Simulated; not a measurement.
According to DFT-PBE with PAW potentials, CdS in the zinc blende structure (F-43m) relaxes to a = 5.927 Å. S has 4 nearest neighbours from 2.57 Å (tetrahedral); Cd has 4 nearest neighbours from 2.57 Å (tetrahedral). Against the elements it lies at -0.66 eV/atom, with no fitted shifts.

It is gapped at this level: 1.04 eV (direct). The valence maximum lies at Γ and the conduction minimum at Γ. The electron mass is 0.12 mₑ (isotropic).

An equation-of-state fit gives a bulk modulus of 53.4 GPa.

Measured, for comparison: gap (eV) 2.48 [0 K or low temperature; 4 K; as given in arXiv:1206.3780] against 1.04 (no spin–orbit coupling); a (Å) 5.832 [room temperature; as given in arXiv:1206.3780] against 5.927. The calculation is for a static lattice.

The cell was relaxed with PBE under the symmetry of its start. The references are the lowest solids computed at this level, not always the standard phases. Scalar-relativistic: spin–orbit coupling is off unless named, which matters more the heavier the elements.

Potentials: the later of the program's two PAW sets.
